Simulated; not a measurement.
**AlH3 (triplet): trial inputs and their diagnosis at distance Al1–H2 = 1.243 Å**

3 inputs are run for AlH3 (triplet) as typed; the log has to tell whether the result can be used and what must change.

The runs use an electronic-structure code, Gaussian basis; the settings change from run to run.

16 further runs of the same task are left out: 12 that didn't finish, 4 set aside as unsound or not needed.

### Step 1. What is computed

The geometry derives from a PBE0/def2-TZVP stationary point (not a proven minimum). One bond is set to the value named and the two fragments are kept rigid.

4 atoms, charge 0, spin multiplicity 3.

Atoms are counted from 1 here; the program's logs count them from 0.

Bond lengths: Al1–H2 1.243 Å, H3–H4 0.841 Å.

### Step 2. Try 1

Contents of in.yaml:

```yaml
crystal:
  periodic: [false, false, false]
  atoms:
    - {symbol: Al, position_ang: [0.000000, 0.063816, -0.100455]}
    - {symbol: H, position_ang: [0.000000, -1.067562, -0.615267]}
    - {symbol: H, position_ang: [0.420650, -0.320370, 1.652169]}
    - {symbol: H, position_ang: [-0.420650, -0.320370, 1.652169]}
basis:
  gaussian: {orbitals: "6-31++G**", point_charges: [{charge: -1.00, position_ang: [3.388, -0.369, -0.275]}]}
magnetization: {spin_polarized: false, initial_magnetization: 2}
correlation: {active_space: {window: {electrons: 4, orbitals: 4}, states: [{multiplicity: 3, weights: [1, 1, 1, 1, 1, 1, 1, 1, 1, 1, 1, 1, 1, 1, 1, 1, 1, 1, 1, 1, 1, 1, 1, 1, 1, 1, 1, 1, 1, 1]}]}}
```

On the command line:

```bash
$ dft run in.yaml --threads 1 --pin off --events-out ev --progress --plain --max-ram 2393MiB
```

Output:

```text
Functional definition: HF
  name "HF"
  cite "Fock, Z. Phys. 61, 126 (1930) doi:10.1007/BF01340294"
  parent pbe
  exchange = exact_x
  correlation = 0
665 factors; integrals over basis functions are off by at most 2.4e-7 eV
mean field evaluation 1: about -6624.5536 eV, gradient 9.3e0 eV
mean field evaluation 2: about -6624.5585 eV, gradient 9.3e0 eV
mean field evaluation 4: about -6625.5504 eV, gradient 5.9e-1 eV
mean field evaluation 8: about -6625.5582 eV, gradient 2.2e-3 eV
a density is far from that of the atoms, so the factors are made again for it
719 factors; integrals over basis functions are off by at most 1.4e-7 eV
mean field evaluation 16: about -6625.5504 eV, gradient 5.9e-1 eV
mean field -6625.55818414 eV, -243.4847723024 hartree, gradient 4.7e-6 eV, S^2 2.000000; 1 other end points of the search recorded, 0 dependent functions left out
reference -6625.55818414 eV, -243.4847723024 hartree; 9, 7 occupied and 32, 34 virtual orbitals, 719 factors
Error: 30 states are sought, and the space of determinants holds 15 states of this symmetry and spin
```

Run time: 0.48 s. Hardware: 1 thread of Arm Neoverse V1, shared host.

**Diagnosis.** The run stopped with an error. The list of states asked for (weights, spin or count) can't be met. Cure: mend what the message names.

### Step 3. Try 2

Contents of in.yaml:

```yaml
crystal:
  periodic: [false, false, false]
  atoms:
    - {symbol: Al, position_ang: [0.000000, 0.063816, -0.100455]}
    - {symbol: H, position_ang: [0.000000, -1.067562, -0.615267]}
    - {symbol: H, position_ang: [0.420650, -0.320370, 1.652169]}
    - {symbol: H, position_ang: [-0.420650, -0.320370, 1.652169]}
basis:
  gaussian: {orbitals: def2-SVP}
magnetization: {spin_polarized: false, initial_magnetization: 2}
correlation: {active_space: {window: {electrons: 4, orbitals: 4}, places: [1, 2]}}
```

Same command.

Output:

```text
Error: invalid value for `correlation.active_space`: name one of window, places and ras
```

Wall time 0.03 s (1 thread of Arm Neoverse V1, shared host).

What is wrong: The run was refused. The active space is defined twice. Fix: keep one definition.

### Step 4. Try 3

Contents of in.yaml:

```yaml
crystal:
  periodic: [false, false, false]
  atoms:
    - {symbol: Al, position_ang: [0.000000, 0.120593, -0.189830]}
    - {symbol: H, position_ang: [0.000000, -2.017372, -1.162670]}
    - {symbol: H, position_ang: [0.794902, -0.605403, 3.122104]}
    - {symbol: H, position_ang: [-0.794902, -0.605403, 3.122104]}
basis:
  gaussian: {orbitals: def2-mTZVP}
magnetization: {spin_polarized: false, initial_magnetization: 2}
hamiltonian: {xc: {name: B3LYP}}
correlation: {method: ccsdt_q_b, electrons: valence}
```

The command is unchanged.

Output:

```text
Functional definition: B3LYP
  name "B3LYP"
  cite "Stephens, Devlin, Chabalowski & Frisch, J. Phys. Chem. 98, 11623 (1994) doi:10.1021/j100096a001"
  cite "Becke, Phys. Rev. A 38, 3098 (1988) doi:10.1103/PhysRevA.38.3098"
  cite "Lee, Yang & Parr, Phys. Rev. B 37, 785 (1988) doi:10.1103/PhysRevB.37.785"
  cite "Vosko, Wilk & Nusair, Can. J. Phys. 58, 1200 (1980) doi:10.1139/p80-159"
  parameter a0 = 0.2
  parameter ax = 0.72
  parameter ac = 0.81
  exchange = (1 - a0 - ax)*slater_x + ax*b88_x + a0*exact_x
  correlation = (1 - ac)*vwn_rpa_c + ac*lyp_c
497 factors; integrals over basis functions are off by at most 2.6e-7 eV
mean field evaluation 1: about -6635.2977 eV, gradient 1.3e1 eV
mean field evaluation 2: about -6635.2968 eV, gradient 1.3e1 eV
mean field evaluation 4: about -6637.3548 eV, gradient 8.9e0 eV
mean field evaluation 8: about -6638.4345 eV, gradient 6.5e-1 eV
mean field evaluation 16: about -6638.4452 eV, gradient 7.6e-3 eV
mean field evaluation 32: about -6638.4444 eV, gradient 1.0e-1 eV
mean field evaluation 64: about -6638.3150 eV, gradient 1.4e0 eV
mean field evaluation 96: about -6633.7465 eV, gradient 1.0e1 eV
mean field -6638.44520401 eV, -243.9583615475 hartree, gradient 1.6e-6 eV, S^2 2.000000; 10 other end points of the search recorded, 0 dependent functions left out
mean field evaluation 128: about -6621.7992 eV, gradient 1.6e0 eV
unrestricted determinant -6622.98928808 eV, -243.3903671135 hartree, S^2 2.7439
5 core orbitals not correlated: weight in the atoms' cores, before any rotation towards them, 1.000 or more for the frozen orbitals, at most 0.000 for the correlated occupied ones
reference -6621.47325677 eV, -243.3346539906 hartree; 4, 2 occupied and 22, 24 virtual orbitals, 497 factors
second order -1.80768039 eV of doubles, -0.33340734 eV of singles
cycle   1  -2.69891031 eV  change   -6.4e-1 eV  update   1.3e-1
cycle   2  -3.44021693 eV  change   -7.4e-1 eV  update   8.1e-2
cycle   3  -3.44353511 eV  change   -3.3e-3 eV  update   2.6e-2
cycle   4  -3.49945476 eV  change   -5.6e-2 eV  update   1.9e-2
cycle   5  -3.52404762 eV  change   -2.5e-2 eV  update   9.6e-3
cycle   6  -3.50705177 eV  change    1.7e-2 eV  update   4.9e-3
cycle   7  -3.51077016 eV  change   -3.7e-3 eV  update   3.6e-3
cycle   8  -3.51556933 eV  change   -4.8e-3 eV  update   2.0e-3
cycle   9  -3.51446508 eV  change    1.1e-3 eV  update   1.1e-3
cycle  10  -3.51482754 eV  change   -3.6e-4 eV  update   8.2e-4
cycle  11  -3.51470658 eV  change    1.2e-4 eV  update   6.4e-4
cycle  12  -3.51478280 eV  change   -7.6e-5 eV  update   5.2e-4
cycle  13  -3.51480532 eV  change   -2.3e-5 eV  update   4.2e-4
cycle  14  -3.51474018 eV  change    6.5e-5 eV  update   3.4e-4
cycle  15  -3.51482166 eV  change   -8.1e-5 eV  update   2.8e-4
cycle  16  -3.51503278 eV  change   -2.1e-4 eV  update   2.4e-4
cycle  17  -3.51502886 eV  change    3.9e-6 eV  update   1.7e-4
cycle  18  -3.51491868 eV  change    1.1e-4 eV  update   1.0e-4
cycle  19  -3.51488947 eV  change    2.9e-5 eV  update   5.9e-5
cycle  20  -3.51491505 eV  change   -2.6e-5 eV  update   3.3e-5
cycle  21  -3.51495160 eV  change   -3.7e-5 eV  update   2.0e-5
cycle  22  -3.51496388 eV  change   -1.2e-5 eV  update   1.3e-5
cycle  23  -3.51495935 eV  change    4.5e-6 eV  update   8.0e-6
cycle  24  -3.51494997 eV  change    9.4e-6 eV  update   5.8e-6
cycle  25  -3.51494645 eV  change    3.5e-6 eV  update   4.2e-6
cycle  26  -3.51494656 eV  change   -1.1e-7 eV  update   3.0e-6
cycle  27  -3.51494783 eV  change   -1.3e-6 eV  update   1.9e-6
cycle  28  -3.51494803 eV  change   -2.0e-7 eV  update   1.3e-6
cycle  29  -3.51494726 eV  change    7.7e-7 eV  update   9.9e-7
cycle  30  -3.51494716 eV  change    9.8e-8 eV  update   7.4e-7
cycle  31  -3.51494675 eV  change    4.1e-7 eV  update   4.8e-7
perturbative correction -0.00173590 eV, -0.0000637933 hartree
WARN: these amplitudes may be one of several solutions (largest doubles amplitude 0.14, level shift 0.67 eV)
Total energy: -6624.98993943 eV, -243.4638896945 hartree
```

It took 6.5 s on 1 thread of Arm Neoverse V1, shared host.

Diagnosis: The run converged, which proves nothing about the input. The coordinates are scaled by the bohr-ångström factor. The shortest distance is 1.59 Å, against 0.84 Å in the geometry of step 1. Its energy belongs to another geometry. Cure: restore the coordinates in ångström.

### Step 5. Summary

```
try                  level                ended                                                               cause    time
  1  CASSCF(4,4)/6-31++G**  stopped by an error  the list of states asked for (weights, spin or count) can't be met  0.48 s
  2   CASSCF(4,4)/def2-SVP              refused                                   the active space is defined twice  0.03 s
  3  CCSDT(Q)/B/def2-mTZVP            converged              the coordinates are scaled by the bohr-ångström factor   6.5 s
```

1 stopped by an error, 1 refused, 1 converged. The input that converges on a wrong geometry or spin is the dangerous one: no error points at it, so geometry and ⟨S²⟩ have to be checked.
